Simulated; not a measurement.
# CSO (singlet): correlated methods under varied settings at distance O2–S3 = 1.375 Å

What do other methods and options give for CSO (singlet) at this geometry, and how long do they take?

Program: an electronic-structure code, Gaussian basis. Level of theory: the settings change from run to run. These are calculated values, not measurements.

25 further runs of the same task are left out: 10 for a known fault of the program, 1 for a mislabelled method, 13 that didn't finish, 1 set aside as unsound or not needed.

### 1 The geometry

The geometry derives from a PBE0/def2-TZVP stationary point (not a proven minimum). One bond is set to the value named and the two fragments are kept rigid.

3 atoms, charge 0, spin multiplicity 1.

Atoms are counted from 1 here; the program's logs count them from 0.

Bond lengths: C1–O2 1.148 Å, O2–S3 1.375 Å. Angles: C1–O2–S3 180.0°.

### 2 NEVPT4(SD)(12,6)/STO-3G

Input file in.yaml:

```yaml
crystal:
  periodic: [false, false, false]
  atoms:
    - {symbol: C, position_ang: [0.000000, 0.000000, -1.223467]}
    - {symbol: O, position_ang: [0.000000, 0.000000, -0.075767]}
    - {symbol: S, position_ang: [0.000000, 0.000000, 1.299233]}
basis:
  gaussian: {orbitals: STO-3G}
correlation: {method: fic_nevpt4_sd, electrons: outside_noble_gas, active_space: {window: {electrons: 12, orbitals: 6}}}
```

Run with:

```console
$ dft run in.yaml --threads 1 --pin off --events-out ev --progress --plain --max-ram 2393MiB
```

The program printed:

```text
Functional definition: HF
  name "HF"
  cite "Fock, Z. Phys. 61, 126 (1930) doi:10.1007/BF01340294"
  parent pbe
  exchange = exact_x
  correlation = 0
239 factors; integrals over basis functions are off by at most 2.9e-5 eV
mean field evaluation 1: about -13717.2151 eV, gradient 2.4e1 eV
mean field evaluation 2: about -13717.2780 eV, gradient 2.4e1 eV
mean field evaluation 4: about -13718.8922 eV, gradient 1.7e0 eV
mean field evaluation 8: about -13718.9071 eV, gradient 2.5e-2 eV
mean field -13718.90707153 eV, -504.1605358694 hartree, gradient 1.6e-6 eV, S^2 0.000000; 0 other end points of the search recorded, 0 dependent functions left out; unrestricted orbitals would lower it
reference -13718.90707153 eV, -504.1605358694 hartree; 15, 15 occupied and 4, 4 virtual orbitals, 239 factors
state -13718.90707153 eV, -504.1605358694 hartree
state -13718.90707153 eV, -504.1605358694 hartree; corrected -13723.25287793 eV, -504.3202413090 hartree
WARN: 6 active orbitals are nearly empty or full. The corrections depend on them more than the energy does, and are more stable in an active space without them
Total energy: -13723.25287793 eV, -504.3202413090 hartree
```

Run time: 0.75 s. Hardware: 1 thread of Arm Neoverse V1, shared host.

From the report: 1 determinant; active occupations 2.00, 2.00, 2.00, 2.00, 2.00, 2.00. The report marks this result as in doubt.

### 3 BCCD(T) on RHF/def2-mTZVP

Input file in.yaml:

```yaml
crystal:
  periodic: [false, false, false]
  atoms:
    - {symbol: C, position_ang: [0.000000, 0.000000, -1.223467]}
    - {symbol: O, position_ang: [0.000000, 0.000000, -0.075767]}
    - {symbol: S, position_ang: [0.000000, 0.000000, 1.299233]}
basis:
  gaussian: {orbitals: def2-mTZVP, fitting: {mean_field: def2-universal-jkfit}}
magnetization: {spin_polarized: false}
correlation: {method: bccd_t, electrons: valence}
```

The command is unchanged.

The program printed:

```text
Functional definition: HF
  name "HF"
  cite "Fock, Z. Phys. 61, 126 (1930) doi:10.1007/BF01340294"
  parent pbe
  exchange = exact_x
  correlation = 0
280 factors; integrals over basis functions are off by at most 8.7e-1 eV
mean field evaluation 1: about -13878.6340 eV, gradient 1.8e1 eV
mean field evaluation 2: about -13879.4163 eV, gradient 9.0e0 eV
mean field evaluation 4: about -13879.6816 eV, gradient 1.2e0 eV
mean field evaluation 8: about -13879.6860 eV, gradient 1.3e-6 eV
mean field -13879.68598797 eV, -510.0690520688 hartree, gradient 1.3e-6 eV, S^2 0.000000; 0 other end points of the search recorded, 0 dependent functions left out
7 core orbitals not correlated: weight in the atoms' cores, before any rotation towards them, 1.000 or more for the frozen orbitals, at most 0.000 for the correlated occupied ones
reference -13879.68598797 eV, -510.0690520688 hartree; 8, 8 occupied and 50, 50 virtual orbitals, 280 factors
second order -12.31686801 eV of doubles, -0.00000000 eV of singles
cycle   1  -11.67660351 eV  change    6.4e-1 eV  update   1.9e-1
cycle   2  -12.34396920 eV  change   -6.7e-1 eV  update   1.5e-1
cycle   3  -12.55696596 eV  change   -2.1e-1 eV  update   4.1e-2
cycle   4  -12.54035899 eV  change    1.7e-2 eV  update   1.9e-2
cycle   5  -12.52584182 eV  change    1.5e-2 eV  update   4.6e-3
cycle   6  -12.52599627 eV  change   -1.5e-4 eV  update   1.8e-3
cycle   7  -12.52537719 eV  change    6.2e-4 eV  update   8.2e-4
cycle   8  -12.52481930 eV  change    5.6e-4 eV  update   1.6e-4
cycle   9  -12.52473070 eV  change    8.9e-5 eV  update   6.9e-5
cycle  10  -12.52475343 eV  change   -2.3e-5 eV  update   1.9e-5
cycle  11  -12.52473228 eV  change    2.1e-5 eV  update   6.7e-6
cycle  12  -12.52473713 eV  change   -4.9e-6 eV  update   3.0e-6
perturbative correction -0.76966510 eV, -0.0282846709 hartree
Total energy: -13892.98039021 eV, -510.5576123397 hartree
```

Wall time 1 s (1 thread of Arm Neoverse V1, shared host).

From the report: correlation -13.2944 eV; largest double amplitude 0.07.

### 4 BCCD(T) on UHF/STO-3G

Input file in.yaml:

```yaml
crystal:
  periodic: [false, false, false]
  atoms:
    - {symbol: C, position_ang: [0.000000, 0.000000, -1.223467]}
    - {symbol: O, position_ang: [0.000000, 0.000000, -0.075767]}
    - {symbol: S, position_ang: [0.000000, 0.000000, 1.299233]}
basis:
  gaussian: {orbitals: STO-3G}
magnetization: {spin_polarized: true, initial_magnetization: 0}
correlation: {method: bccd_t, electrons: valence, diis_vectors: 4}
```

Same command.

The program printed:

```text
Functional definition: HF
  name "HF"
  cite "Fock, Z. Phys. 61, 126 (1930) doi:10.1007/BF01340294"
  parent pbe
  exchange = exact_x
  correlation = 0
239 factors; integrals over basis functions are off by at most 2.9e-5 eV
mean field evaluation 1: about -13717.2151 eV, gradient 1.7e1 eV
mean field evaluation 2: about -13717.2780 eV, gradient 1.7e1 eV
mean field evaluation 4: about -13718.8923 eV, gradient 1.2e0 eV
mean field evaluation 8: about -13718.9071 eV, gradient 1.3e-6 eV
mean field evaluation 16: about -13718.9191 eV, gradient 1.9e-3 eV
mean field evaluation 32: about -13718.9071 eV, gradient 1.7e-4 eV
mean field evaluation 64: about -13718.7386 eV, gradient 1.7e0 eV
mean field evaluation 96: about -13716.7652 eV, gradient 7.2e-4 eV
mean field evaluation 128: about -13716.7652 eV, gradient 1.5e-3 eV
mean field evaluation 160: about -13714.3150 eV, gradient 2.7e-3 eV
mean field evaluation 192: about -13718.4901 eV, gradient 3.2e0 eV
mean field evaluation 224: about -13713.9430 eV, gradient 8.1e0 eV
mean field evaluation 256: about -13716.9633 eV, gradient 6.8e0 eV
mean field -13718.91907149 eV, -504.1609768599 hartree, gradient 1.7e-6 eV, S^2 0.126842; 9 other end points of the search recorded, 0 dependent functions left out
determinant -13718.91907149 eV, -504.1609768599 hartree, with singles and doubles -13723.24490180 eV, -504.3199481917 hartree
determinant -13716.76516419 eV, -504.0818222265 hartree, with singles and doubles -13719.09055242 eV, -504.1672786678 hartree
7 core orbitals not correlated: weight in the atoms' cores, before any rotation towards them, 1.000 or more for the frozen orbitals, at most 0.000 for the correlated occupied ones
reference -13718.91907149 eV, -504.1609768599 hartree; 8, 8 occupied and 4, 4 virtual orbitals, 239 factors
second order -4.01373370 eV of doubles, -0.00000000 eV of singles
cycle   1  -4.25055031 eV  change    7.5e-2 eV  update   5.1e-2
cycle   2  -4.25258989 eV  change   -2.0e-3 eV  update   1.5e-2
cycle   3  -4.26308928 eV  change   -1.0e-2 eV  update   1.0e-2
cycle   4  -4.25503593 eV  change    8.1e-3 eV  update   7.6e-3
cycle   5  -4.25807502 eV  change   -3.0e-3 eV  update   2.8e-3
cycle   6  -4.25480927 eV  change    3.3e-3 eV  update   1.2e-3
cycle   7  -4.25570799 eV  change   -9.0e-4 eV  update   6.3e-4
cycle   8  -4.25587255 eV  change   -1.6e-4 eV  update   1.7e-4
cycle   9  -4.25585538 eV  change    1.7e-5 eV  update   6.1e-5
cycle  10  -4.25591347 eV  change   -5.8e-5 eV  update   2.7e-5
cycle  11  -4.25591409 eV  change   -6.2e-7 eV  update   1.5e-5
cycle  12  -4.25591968 eV  change   -5.6e-6 eV  update   8.4e-6
perturbative correction -0.44180727 eV, -0.0162361176 hartree
Total energy: -13723.61679843 eV, -504.3336151409 hartree
```

It took 0.84 s on 1 thread of Arm Neoverse V1, shared host.

From the report: ⟨S²⟩ of the determinant 0.127 (pure singlet: 0.00); correlation -4.6977 eV; largest double amplitude 0.10.

### 5 CASSCF(2,4)/cc-pVDZ

Input file in.yaml:

```yaml
crystal:
  periodic: [false, false, false]
  atoms:
    - {symbol: C, position_ang: [0.000000, 0.000000, -1.223467]}
    - {symbol: O, position_ang: [0.000000, 0.000000, -0.075767]}
    - {symbol: S, position_ang: [0.000000, 0.000000, 1.299233]}
basis:
  gaussian: {orbitals: cc-pVDZ}
correlation: {active_space: {window: {electrons: 2, orbitals: 4}, states: [{multiplicity: 1, weights: [0.5, 0.5, 1, 1]}, {multiplicity: 3, weights: [1]}]}}
```

Launched as before.

The program printed:

```text
Functional definition: HF
  name "HF"
  cite "Fock, Z. Phys. 61, 126 (1930) doi:10.1007/BF01340294"
  parent pbe
  exchange = exact_x
  correlation = 0
832 factors; integrals over basis functions are off by at most 2.4e-7 eV
mean field evaluation 1: about -13877.4295 eV, gradient 1.9e1 eV
mean field evaluation 2: about -13877.4389 eV, gradient 1.9e1 eV
mean field evaluation 4: about -13878.5395 eV, gradient 3.6e0 eV
mean field evaluation 8: about -13878.5778 eV, gradient 1.2e-1 eV
mean field -13878.57784521 eV, -510.0283285737 hartree, gradient 2.9e-6 eV, S^2 0.000000; 0 other end points of the search recorded, 0 dependent functions left out
reference -13878.57784521 eV, -510.0283285737 hartree; 15, 15 occupied and 31, 31 virtual orbitals, 832 factors
state -13878.73179465 eV, -510.0339861109 hartree
state -13875.91591951 eV, -509.9305046082 hartree
state -13873.41791214 eV, -509.8387045307 hartree
state -13871.00527959 eV, -509.7500419197 hartree
state -13876.21765167 eV, -509.9415930608 hartree
Total energy: -13874.49117512 eV, -509.8781462177 hartree
```

It took 3.1 s on 1 thread of Arm Neoverse V1, shared host.

From the report: 16 determinants; active occupations (of the averaged states) 1.12, 0.51, 0.25, 0.13.

### 6 BCCD on RHF/STO-3G

Input file in.yaml:

```yaml
crystal:
  periodic: [false, false, false]
  atoms:
    - {symbol: C, position_ang: [0.000000, 0.000000, -1.223467]}
    - {symbol: O, position_ang: [0.000000, 0.000000, -0.075767]}
    - {symbol: S, position_ang: [0.000000, 0.000000, 1.299233]}
basis:
  gaussian: {orbitals: STO-3G, point_charges: [{charge: 0.50, position_ang: [2.736, -0.818, -0.990]}]}
magnetization: {spin_polarized: false}
correlation: {method: bccd, electrons: outside_noble_gas, diis_vectors: 12}
```

Same command.

The program printed:

```text
Functional definition: HF
  name "HF"
  cite "Fock, Z. Phys. 61, 126 (1930) doi:10.1007/BF01340294"
  parent pbe
  exchange = exact_x
  correlation = 0
239 factors; integrals over basis functions are off by at most 2.9e-5 eV
mean field evaluation 1: about -13717.1131 eV, gradient 2.4e1 eV
mean field evaluation 2: about -13717.1763 eV, gradient 2.4e1 eV
mean field evaluation 4: about -13718.7396 eV, gradient 1.7e0 eV
mean field evaluation 8: about -13718.7548 eV, gradient 1.6e-2 eV
mean field evaluation 16: about -13718.6861 eV, gradient 6.1e-1 eV
mean field -13718.75477681 eV, -504.1549391418 hartree, gradient 2.0e-6 eV, S^2 0.000000; 0 other end points of the search recorded, 0 dependent functions left out; unrestricted orbitals would lower it
7 core orbitals not correlated: weight in the atoms' cores, before any rotation towards them, 1.000 or more for the frozen orbitals, at most 0.000 for the correlated occupied ones
reference -13718.75477681 eV, -504.1549391418 hartree; 8, 8 occupied and 4, 4 virtual orbitals, 239 factors
second order -4.37079611 eV of doubles, -0.00000000 eV of singles
cycle   1  -3.60248263 eV  change    7.7e-1 eV  update   1.9e-1
cycle   2  -4.24443378 eV  change   -6.4e-1 eV  update   1.6e-1
cycle   3  -4.32703241 eV  change   -8.3e-2 eV  update   2.5e-2
cycle   4  -4.32985677 eV  change   -2.8e-3 eV  update   9.1e-3
cycle   5  -4.32677960 eV  change    3.1e-3 eV  update   2.8e-3
cycle   6  -4.32961898 eV  change   -2.8e-3 eV  update   9.5e-4
cycle   7  -4.32930932 eV  change    3.1e-4 eV  update   3.5e-4
cycle   8  -4.32939290 eV  change   -8.4e-5 eV  update   1.1e-4
cycle   9  -4.32943064 eV  change   -3.8e-5 eV  update   3.5e-5
cycle  10  -4.32939507 eV  change    3.6e-5 eV  update   2.0e-5
cycle  11  -4.32938839 eV  change    6.7e-6 eV  update   7.3e-6
WARN: the results are in doubt because among natural orbitals full CI differs from the method by -0.234 eV
Total energy: -13723.08416520 eV, -504.3140412305 hartree
In doubt: among natural orbitals full CI differs from the method by -0.234 eV
```

It took 0.21 s on 1 thread of Arm Neoverse V1, shared host.

From the report: correlation -4.3294 eV; largest double amplitude 0.11. Mind the lines of doubt at the end of the log.

(Continued in part 2 of 2.)
